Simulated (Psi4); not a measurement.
# C2H5F (SMILES CCF) at PBE0/aug-cc-pVDZ, part 2 of 2

Psi4 1.11. Earlier steps stand in the parts before.

### 3 The doublet anion: a single-point energy at UPBE0/aug-cc-pVDZ

Contents of input.json:

```json
{
  "schema_name": "qcschema_input",
  "schema_version": 1,
  "molecule": {
    "schema_name": "qcschema_molecule",
    "schema_version": 2,
    "symbols": ["C", "C", "F", "H", "H", "H", "H", "H"],
    "geometry": [-0.81579477, 1.07128574, -0.50002153, 0.71507237, -1.13213492, 0.43558187, 3.14318146, -0.35224495, 1.03273533, -2.72857555, 0.44862098, -0.96867361, 0.03514891, 1.88689154, -2.1928382, -0.94542998, 2.53790219, 0.94448512, 0.87683292, -2.61065664, -1.0011769, -0.10639158, -1.95775627, 2.14446121],
    "molecular_charge": -1,
    "molecular_multiplicity": 2,
    "fix_symmetry": "c1",
    "fix_com": true,
    "fix_orientation": true
  },
  "driver": "energy",
  "model": {
    "method": "pbe0",
    "basis": "aug-cc-pVDZ"
  },
  "keywords": {
    "reference": "uks",
    "puream": true,
    "e_convergence": 1e-09,
    "d_convergence": 1e-08,
    "scf_type": "pk",
    "dft_radial_points": 99,
    "dft_spherical_points": 590,
    "maxiter": 200
  }
}
```

Run with:

```sh
$ psi4 --qcschema input.json -n 1 --memory 1600MB
```

stdout:

```text
Psi4 1.11 release

   => Loading Basis Set <=

    Name: AUG-CC-PVDZ
    Role: ORBITAL
    Keyword: BASIS

         ---------------------------------------------------------
                                   SCF
                              UKS Reference
                        1 Threads,   1525 MiB Core
         ---------------------------------------------------------

  ==> Geometry <==

    Molecular point group: c1
    Full point group: C1

    Geometry (in Bohr), charge = -1, multiplicity = 2:

       Center              X                  Y                   Z               Mass
    ------------   -----------------  -----------------  -----------------  -----------------
         C           -0.815794770000     1.071285740000    -0.500021530000    12.000000000000
         C            0.715072370000    -1.132134920000     0.435581870000    12.000000000000
         F            3.143181460000    -0.352244950000     1.032735330000    18.998403162730
         H           -2.728575550000     0.448620980000    -0.968673610000     1.007825032230
         H            0.035148910000     1.886891540000    -2.192838200000     1.007825032230
         H           -0.945429980000     2.537902190000     0.944485120000     1.007825032230
         H            0.876832920000    -2.610656640000    -1.001176900000     1.007825032230
         H           -0.106391580000    -1.957756270000     2.144461210000     1.007825032230

  Running in c1 symmetry.

  Rotational constants: A =      1.17082  B =      0.23034  C =      0.20755 [cm^-1]
  Rotational constants: A =  35100.21331  B =   6905.36855  C =   6222.19092 [MHz]
  Nuclear repulsion =   79.415969169576840

  Charge       = -1
  Multiplicity = 2
  Electrons    = 27
  Nalpha       = 14
  Nbeta        = 13

  ==> Algorithm <==

  SCF Algorithm Type is PK.
  DIIS enabled.
  MOM disabled.
  Fractional occupation disabled.
  Guess Type is SAD.
  Energy threshold   = 1.00e-09
  Density threshold  = 1.00e-08
  Integral threshold = 1.00e-12

  ==> Primary Basis <==

  Basis Set: AUG-CC-PVDZ
    Blend: AUG-CC-PVDZ
    Number of shells: 52
    Number of basis functions: 114
    Number of Cartesian functions: 120
    Spherical Harmonics?: true
    Max angular momentum: 2

  ==> DFT Potential <==

   => LibXC <=

    Version 7.1.2

   => Composite Functional: PBE0 <=

    PBE0 Hyb-GGA Exchange-Correlation Functional

    Deriv               =              1
    GGA                 =           TRUE
    Meta                =          FALSE

    Exchange Hybrid     =           TRUE
    MP2 Hybrid          =          FALSE

   => Exchange Functionals <=

    0.7500   Perdew, Burke & Ernzerhof

   => Exact (HF) Exchange <=

    0.2500               HF

   => Correlation Functionals <=

    1.0000   Perdew, Burke & Ernzerhof

   => LibXC Density Thresholds  <==

    XC_HYB_GGA_XC_PBEH:  1.00E-15

   => Molecular Quadrature <=

    Radial Scheme          =       TREUTLER
    Pruning Scheme         =           NONE
    Nuclear Scheme         =       TREUTLER

    Blocking Scheme        =         OCTREE
    BS radius alpha        =              1
    Pruning alpha          =              1
    Radial Points          =             99
    Spherical Points       =            590
    Total Points           =         447151
    Total Blocks           =           3176
    Max Points             =            256
    Max Functions          =            114
    Weights Tolerance      =       1.00E-15

  ==> Integral Setup <==

  Using in-core PK algorithm.
   Calculation information:
      Number of atoms:                   8
      Number of AO shells:              52
      Number of primitives:            110
      Number of atomic orbitals:       120
      Number of basis functions:       114

      Integral cutoff                 1.00e-12
      Number of threads:                 1

  Performing in-core PK
  Using 42974580 doubles for integral storage.
  We computed 949988 shell quartets total.
  Whereas there are 950131 unique shell quartets.

  ==> DiskJK: Disk-Based J/K Matrices <==

    J tasked:                  Yes
    K tasked:                  Yes
    wK tasked:                  No
    Memory [MiB]:             1029
    Schwarz Cutoff:          1E-12

  Cached 7.7% of DFT collocation blocks in 0.109 [GiB].

  Minimum eigenvalue in the overlap matrix is 1.5464529753E-04.
  Reciprocal condition number of the overlap matrix is 1.3652510753E-05.
    Using symmetric orthogonalization.

  ==> Pre-Iterations <==

  SCF Guess: Superposition of Atomic Densities via on-the-fly atomic UHF (no occupation information).

   -------------------------
    Irrep   Nso     Nmo
   -------------------------
     A        114     114
   -------------------------
    Total     114     114
   -------------------------

  ==> Iterations <==

                        Total Energy        Delta E     RMS |[F,P]|

   @UKS iter SAD:  -178.32016144121198   -1.78320e+02   0.00000e+00
   @UKS iter   1:  -178.22118954182650    9.89719e-02   8.31537e-03 DIIS/ADIIS
   @UKS iter   2:  -175.80417009847858    2.41702e+00   1.76897e-02 DIIS/ADIIS
   @UKS iter   3:  -178.84138533534298   -3.03722e+00   1.75049e-03 DIIS/ADIIS
   @UKS iter   4:  -178.85469329843176   -1.33080e-02   1.46850e-03 DIIS/ADIIS
   @UKS iter   5:  -178.86419148639609   -9.49819e-03   2.86384e-04 DIIS/ADIIS
   @UKS iter   6:  -178.86507552612167   -8.84040e-04   8.54591e-05 DIIS
   @UKS iter   7:  -178.86528607948583   -2.10553e-04   2.95092e-05 DIIS
   @UKS iter   8:  -178.86533398374172   -4.79043e-05   1.55934e-05 DIIS
   @UKS iter   9:  -178.86535192964183   -1.79459e-05   8.64708e-06 DIIS
   @UKS iter  10:  -178.86536615578933   -1.42261e-05   3.65975e-06 DIIS
   @UKS iter  11:  -178.86537055660395   -4.40081e-06   2.66165e-06 DIIS
   @UKS iter  12:  -178.86537141188555   -8.55282e-07   3.72774e-07 DIIS
   @UKS iter  13:  -178.86537143826644   -2.63809e-08   1.74569e-07 DIIS
   @UKS iter  14:  -178.86537144179971   -3.53327e-09   5.18900e-08 DIIS
   @UKS iter  15:  -178.86537144217897   -3.79259e-10   1.16142e-08 DIIS
   @UKS iter  16:  -178.86537144218764   -8.66862e-12   4.97338e-09 DIIS
  Energy and wave function converged.

  ==> Post-Iterations <==

   Electrons on quadrature grid:
      Nalpha   =   14.0001234748 ; deviation = 1.235e-04
      Nbeta    =   12.9999998875 ; deviation = -1.125e-07
      Ntotal   =   27.0001233623 ; deviation = 1.234e-04

   @Spin Contamination Metric:   4.905560871E-05
   @S^2 Expected:                7.500000000E-01
   @S^2 Observed:                7.500490556E-01
   @S   Expected:                5.000000000E-01
   @S   Observed:                5.000000000E-01

    Orbital Energies [Eh]
    ---------------------

    Alpha Occupied:

       1A    -24.646837     2A    -10.170337     3A    -10.093592
       4A     -1.099874     5A     -0.656479     6A     -0.518596
       7A     -0.386475     8A     -0.381866     9A     -0.340606
      10A     -0.280035    11A     -0.269876    12A     -0.223968
      13A     -0.212375    14A      0.054115

    Alpha Virtual:

      15A      0.090185    16A      0.091106    17A      0.102777
      18A      0.123302    19A      0.155271    20A      0.169044
      21A      0.189910    22A      0.191296    23A      0.207793
      24A      0.213903    25A      0.217977    26A      0.239489
      27A      0.278319    28A      0.283083    29A      0.298326
      30A      0.317598    31A      0.324408    32A      0.357457
      33A      0.379616    34A      0.379753    35A      0.401004
      36A      0.419818    37A      0.434014    38A      0.446952
      39A      0.453750    40A      0.461918    41A      0.493907
      42A      0.501385    43A      0.511120    44A      0.543339
      45A      0.554738    46A      0.575284    47A      0.581960
      48A      0.597289    49A      0.617873    50A      0.634276
      51A      0.639548    52A      0.654214    53A      0.658415
      54A      0.705120    55A      0.720140    56A      0.740886
      57A      0.751499    58A      0.784583    59A      0.790994
      60A      0.807065    61A      0.849636    62A      0.888580
      63A      0.929473    64A      0.939867    65A      1.023828
      66A      1.039195    67A      1.123917    68A      1.128242
      69A      1.189180    70A      1.308729    71A      1.309997
      72A      1.363465    73A      1.375585    74A      1.456932
      75A      1.467328    76A      1.527358    77A      1.552712
      78A      1.621210    79A      1.672250    80A      1.716908
      81A      1.756680    82A      1.775097    83A      1.784335
      84A      1.823871    85A      1.851028    86A      1.889558
      87A      1.945514    88A      1.952606    89A      2.034330
      90A      2.037246    91A      2.046772    92A      2.080585
      93A      2.095289    94A      2.100524    95A      2.146855
      96A      2.296952    97A      2.312330    98A      2.398287
      99A      2.470619   100A      2.480560   101A      2.561983
     102A      2.569164   103A      2.676834   104A      2.717843
     105A      2.789497   106A      2.798515   107A      2.903292
     108A      2.933076   109A      3.408516   110A      4.708523
     111A      4.716262   112A      4.797194   113A      4.819092
     114A      4.832108

    Beta Occupied:

       1A    -24.646796     2A    -10.169959     3A    -10.093104
       4A     -1.099769     5A     -0.655700     6A     -0.517071
       7A     -0.385706     8A     -0.381448     9A     -0.339661
      10A     -0.279544    11A     -0.268966    12A     -0.222897
      13A     -0.211786

    Beta Virtual:

      14A      0.100432    15A      0.114322    16A      0.118919
      17A      0.131339    18A      0.147807    19A      0.166161
      20A      0.174200    21A      0.198976    22A      0.200789
      23A      0.220289    24A      0.226136    25A      0.226896
      26A      0.247372    27A      0.284620    28A      0.285931
      29A      0.301830    30A      0.321840    31A      0.328679
      32A      0.361492    33A      0.380803    34A      0.383215
      35A      0.403958    36A      0.422119    37A      0.441275
      38A      0.450884    39A      0.457554    40A      0.466896
      41A      0.499636    42A      0.504160    43A      0.513578
      44A      0.545555    45A      0.555295    46A      0.578421
      47A      0.583008    48A      0.597523    49A      0.619236
      50A      0.635771    51A      0.639088    52A      0.655496
      53A      0.655573    54A      0.705630    55A      0.719200
      56A      0.740486    57A      0.751607    58A      0.784446
      59A      0.790428    60A      0.806727    61A      0.848822
      62A      0.888028    63A      0.931178    64A      0.941296
      65A      1.026245    66A      1.040642    67A      1.125249
      68A      1.130498    69A      1.190470    70A      1.309319
      71A      1.311011    72A      1.364033    73A      1.376132
      74A      1.457003    75A      1.467724    76A      1.527753
      77A      1.553069    78A      1.621930    79A      1.673245
      80A      1.717716    81A      1.756686    82A      1.775086
      83A      1.785286    84A      1.824563    85A      1.851256
      86A      1.890207    87A      1.946001    88A      1.953242
      89A      2.035100    90A      2.037862    91A      2.047225
      92A      2.080661    93A      2.095736    94A      2.100706
      95A      2.147203    96A      2.297752    97A      2.313458
      98A      2.398872    99A      2.471608   100A      2.481411
     101A      2.562473   102A      2.570047   103A      2.678212
     104A      2.719053   105A      2.790361   106A      2.799426
     107A      2.904387   108A      2.934017   109A      3.408777
     110A      4.708648   111A      4.716419   112A      4.797358
     113A      4.819281   114A      4.832239

    Final Occupation by Irrep:
              A
    DOCC [    13 ]
    SOCC [     1 ]
    NA   [    14 ]
    NB   [    13 ]

  @UKS Final Energy:  -178.86537144218764

   => Energetics <=

    Nuclear Repulsion Energy =             79.4159691695768402
    One-Electron Energy =                -405.5792294709356725
    Two-Electron Energy =                 164.7997418873104891
    DFT Exchange-Correlation Energy =     -17.5018530281393012
    Empirical Dispersion Energy =           0.0000000000000000
    VV10 Nonlocal Energy =                  0.0000000000000000
    Total Energy =                       -178.8653714421876373

  UHF NO Occupations:
  HONO-2 :   12  A 1.9999950
  HONO-1 :   13  A 1.9999923
  HONO-0 :   14  A 1.0000000
  LUNO+0 :   15  A 0.0000077
  LUNO+1 :   16  A 0.0000050
  LUNO+2 :   17  A 0.0000047
  LUNO+3 :   18  A 0.0000039

Computation Completed

Properties will be evaluated at   0.000000,   0.000000,   0.000000 [a0]

Properties computed using the SCF density matrix

 Multipole Moments:

 ------------------------------------------------------------------------------------
     Multipole            Electronic (a.u.)      Nuclear  (a.u.)        Total (a.u.)
 ------------------------------------------------------------------------------------

 L = 1.  Multiply by 2.5417464519 to convert [e a0] to [Debye]
 Dipole X            :        -23.4795669           24.8158835            1.3363166
 Dipole Y            :          3.9257048           -3.2302978            0.6954070
 Dipole Z            :         -7.5380346            7.8342376            0.2962030
 Magnitude           :                                                    1.5352749

 ------------------------------------------------------------------------------------

	total time  =         52 seconds =       0.87 minutes

    Psi4 run time: 0:00:51.96
```

The result, in JSON:

```text
{
 "driver": "energy",
 "model": {
  "method": "pbe0",
  "basis": "aug-cc-pVDZ"
 },
 "success": true,
 "return_result": -178.86537144218764,
 "properties": {
  "calcinfo_nbasis": 114,
  "calcinfo_nmo": 114,
  "calcinfo_nalpha": 14,
  "calcinfo_nbeta": 13,
  "calcinfo_natom": 8,
  "nuclear_repulsion_energy": 79.41596916957684,
  "return_energy": -178.86537144218764,
  "scf_one_electron_energy": -405.5792294709357,
  "scf_two_electron_energy": 164.7997418873105,
  "scf_xc_energy": -17.5018530281393,
  "scf_dipole_moment": [1.3363165568832471, 0.6954070105186614, 0.29620298803344625],
  "scf_total_energy": -178.86537144218764,
  "scf_iterations": 16
 }
}
```

Run time: 53 s. Hardware: 1 thread of Intel Xeon Platinum 8488C (Sapphire Rapids), shared host; peak memory 0.69 GiB.

### 4 Outcome

The summary covers parts 1 to 2.

At PBE0/aug-cc-pVDZ:

```
                                         quantity          value
                      singlet C2H5F: total energy  -178.88726 Eh
                     singlet C2H5F: dipole moment         1.92 D
                       singlet C2H5F: HOMO energy       -9.38 eV
                       singlet C2H5F: LUMO energy        0.00 eV
                     singlet C2H5F: HOMO–LUMO gap        9.38 eV
          singlet C2H5F: largest force on an atom     0.394 eV/Å
                      doublet anion: total energy  -178.86537 Eh
doublet anion: HOMO energy (highest over α and β)        1.47 eV
 doublet anion: LUMO energy (lowest over α and β)        2.45 eV
                              doublet anion: ⟨S²⟩          0.750
vertical electron affinity (to the doublet anion)      -0.596 eV
```

The anion lies 0.60 eV (13.7 kcal/mol) above the neutral: the electron isn't bound at this level, and such a value depends on the basis. The largest force (singlet C2H5F) is 0.39 eV/Å: the shape isn't a stationary point for this species at this level. At PBE0/aug-cc-pVDZ: The measured dipole moment is 1.96 D (NIST CCCBDB); the computed value is 0.04 D (2.0 %) too low. The HOMO (doublet anion) lies at positive energy, 1.47 eV; only total energies tell whether the electron is bound.
